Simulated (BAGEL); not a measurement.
**HF/3-21G (density fitting with qzvpp-jkfit) run of C2H3F3 (1,1,1-trifluoroethane)**

Aim: the energy change on altering one bond length of C2H3F3 (1,1,1-trifluoroethane) at HF/3-21G (density fitting with qzvpp-jkfit), from 2 runs. 

The results are computed with BAGEL 1.2.2.

1 further run of the same task is left out (set aside as unsound or not needed).

**Measured values to compare with.**

From NIST CCCBDB, for the gas: dipole moment 2.32 D.

The results are compared with them further down.

## Step 1: Starting point

The species is C2H3F3 (8 atoms), meant as a singlet with charge 0. As SMILES, `CC(F)(F)F`. The shape is that of a PBE0-D4/def2-TZVP optimisation.

Bond lengths: C1–C2 1.497 Å, C2–F3 1.341 Å, C2–F4 1.341 Å, C2–F5 1.341 Å, C1–H6 1.089 Å, C1–H7 1.089 Å, C1–H8 1.089 Å. Some angles: C1–C2–F3 111.8°, C1–C2–F4 111.8°, C1–C2–F5 111.8°, F3–C2–F4 107.1°, F3–C2–F5 107.1°, F4–C2–F5 107.1°, C2–C1–H6 109.3°, C2–C1–H7 109.3°, C2–C1–H8 109.3°, H6–C1–H7 109.7°.

## Step 2: A single-point energy at HF/3-21G (density fitting with qzvpp-jkfit)

calc.json

```json
{ "bagel" : [

{
  "title" : "molecule",
  "basis" : "3-21g",
  "df_basis" : "qzvpp-jkfit",
  "angstrom" : true,
  "geometry" : [
    { "atom" : "C", "xyz" : [      -0.615400,      -0.141500,       0.471500 ] },
    { "atom" : "C", "xyz" : [       0.557600,       0.109900,      -0.423700 ] },
    { "atom" : "F", "xyz" : [       1.692800,      -0.382000,       0.093900 ] },
    { "atom" : "F", "xyz" : [       0.395200,      -0.458200,      -1.627700 ] },
    { "atom" : "F", "xyz" : [       0.754200,       1.420300,      -0.629900 ] },
    { "atom" : "H", "xyz" : [      -0.441600,       0.335800,       1.434900 ] },
    { "atom" : "H", "xyz" : [      -0.738000,      -1.214600,       0.611200 ] },
    { "atom" : "H", "xyz" : [      -1.512600,       0.273100,       0.014000 ] }
  ]
},

{
  "title" : "hf"
},

{
  "title" : "print",
  "file" : "orbitals.molden",
  "orbitals" : true
}

]}
```

On the command line:

```
$ BAGEL_NUM_THREADS=1 BAGEL calc.json > calc.out
```

The program printed:

```text
* using 1 threads per process

  ===============================================================
  ===============================================================

  *** Geometry ***

  { "atom" : "C", "xyz" : [     -1.162937,     -0.267396,      0.891006 ] },
  { "atom" : "C", "xyz" : [      1.053711,      0.207681,     -0.800677 ] },
  { "atom" : "F", "xyz" : [      3.198928,     -0.721875,      0.177445 ] },
  { "atom" : "F", "xyz" : [      0.746820,     -0.865873,     -3.075907 ] },
  { "atom" : "F", "xyz" : [      1.425231,      2.683978,     -1.190338 ] },
  { "atom" : "H", "xyz" : [     -0.834503,      0.634570,      2.711568 ] },
  { "atom" : "H", "xyz" : [     -1.394618,     -2.295261,      1.155001 ] },
  { "atom" : "H", "xyz" : [     -2.858400,      0.516084,      0.026456 ] },

  Number of auxiliary basis functions:      435

  Since a DF basis is specified, we compute 2- and 3-index integrals:
    o Being stored without compression. Storage requirement is 0.009 GB

  Number of basis functions:       51
  Number of electrons      :       42

    * METHOD: MOLECULE                             0.12

  *** RHF ***

  === Nuclear Repulsion ===
   202.1163929879

      * DIIS with orbital gradients will be used.

  === RHF iteration (3-21g) ===
      0       -373.58922749          0.03182372           0.03
      1       -373.73719086          0.01791224           0.03
      2       -373.78782851          0.00158211           0.03
      3       -373.78878319          0.00040164           0.03
      4       -373.78884055          0.00010739           0.03
      5       -373.78884563          0.00001834           0.03
      6       -373.78884580          0.00000418           0.03
      7       -373.78884581          0.00000075           0.03
      8       -373.78884581          0.00000028           0.03
      9       -373.78884581          0.00000007           0.03
     10       -373.78884581          0.00000002           0.03
     11       -373.78884581          0.00000001           0.03
    * SCF iteration converged.

    * Permanent dipole moment:
           (    0.827855,     0.177174,    -0.631932) a.u.

    * METHOD: HF                                   0.41

    * METHOD: PRINT                                0.00

  ===============================================================
```

It took 0.68 s on 1 thread of Arm Neoverse V2, shared host.

## Step 3: The distorted shape, same level

hf.json

```json
{ "bagel": [

{
  "title": "molecule",
  "basis": "3-21g",
  "df_basis": "qzvpp-jkfit",
  "angstrom": true,
  "geometry": [
    { "atom": "C", "xyz": [   -1.201938,   -0.267208,    0.919129 ] },
    { "atom": "C", "xyz": [    0.557600,    0.109900,   -0.423700 ] },
    { "atom": "F", "xyz": [    1.692800,   -0.382000,    0.093900 ] },
    { "atom": "F", "xyz": [    0.395200,   -0.458200,   -1.627700 ] },
    { "atom": "F", "xyz": [    0.754200,    1.420300,   -0.629900 ] },
    { "atom": "H", "xyz": [   -1.028138,    0.210092,    1.882529 ] },
    { "atom": "H", "xyz": [   -1.324538,   -1.340308,    1.058829 ] },
    { "atom": "H", "xyz": [   -2.099138,    0.147392,    0.461629 ] }
  ]
},
{ "title": "hf" },
{ "title": "print", "file": "orbitals.molden", "orbitals": true }

]}
```

On the command line:

```
$ BAGEL_NUM_THREADS=1 BAGEL hf.json > hf.out
```

The program printed:

```text
* using 1 threads per process

  ===============================================================
  ===============================================================

  *** Geometry ***

  { "atom" : "C", "xyz" : [     -2.271334,     -0.504950,      1.736902 ] },
  { "atom" : "C", "xyz" : [      1.053711,      0.207681,     -0.800677 ] },
  { "atom" : "F", "xyz" : [      3.198928,     -0.721875,      0.177445 ] },
  { "atom" : "F", "xyz" : [      0.746820,     -0.865873,     -3.075907 ] },
  { "atom" : "F", "xyz" : [      1.425231,      2.683978,     -1.190338 ] },
  { "atom" : "H", "xyz" : [     -1.942899,      0.397016,      3.557464 ] },
  { "atom" : "H", "xyz" : [     -2.503014,     -2.532815,      2.000897 ] },
  { "atom" : "H", "xyz" : [     -3.966796,      0.278531,      0.872352 ] },

  Number of auxiliary basis functions:      435

  Since a DF basis is specified, we compute 2- and 3-index integrals:
    o Being stored without compression. Storage requirement is 0.009 GB

  Number of basis functions:       51
  Number of electrons      :       42

    * METHOD: MOLECULE                             0.12

  *** RHF ***

  === Nuclear Repulsion ===
   185.8654890760

      * DIIS with orbital gradients will be used.

  === RHF iteration (3-21g) ===
      0       -373.44761186          0.03373638           0.03
      1       -373.59659954          0.02126689           0.03
      2       -373.67091925          0.00160132           0.03
      3       -373.67207363          0.00030476           0.03
      4       -373.67210544          0.00010234           0.03
      5       -373.67210989          0.00002013           0.03
      6       -373.67211005          0.00000378           0.03
      7       -373.67211005          0.00000115           0.03
      8       -373.67211006          0.00000037           0.03
      9       -373.67211006          0.00000016           0.03
     10       -373.67211006          0.00000004           0.03
     11       -373.67211006          0.00000001           0.03
     12       -373.67211006          0.00000000           0.03
    * SCF iteration converged.

    * Permanent dipole moment:
           (    0.984183,     0.210682,    -0.751238) a.u.

    * METHOD: HF                                   0.45

    * METHOD: PRINT                                0.00

  ===============================================================
```

It took 0.72 s on 1 thread of Arm Neoverse V2, shared host.

## Step 4: Outcome

Level: HF/3-21G (density fitting with qzvpp-jkfit).

| quantity | value |
| --- | --- |
| first shape: total energy | -373.78885 Eh |
| first shape: dipole moment | 2.69 D |
| first shape: HOMO energy | -15.11 eV |
| first shape: LUMO energy | 7.47 eV |
| first shape: HOMO–LUMO gap | 22.57 eV |
| distorted shape: total energy | -373.67211 Eh |
| distorted shape: dipole moment | 3.19 D |
| distorted shape: HOMO energy | -11.46 eV |
| distorted shape: LUMO energy | 2.93 eV |
| distorted shape: HOMO–LUMO gap | 14.39 eV |
| energy change with the C1–C2 bond stretched from 1.497 to 2.245 Å | 3.177 eV |

With the C1–C2 bond stretched from 1.497 to 2.245 Å the energy rises by 3.18 eV (306 kJ/mol). The first shape isn't relaxed at this level, so the change isn't measured from a minimum. Experiment gives 2.32 D for the dipole moment (NIST CCCBDB), so the computed value is 0.37 D (16 %) too high.
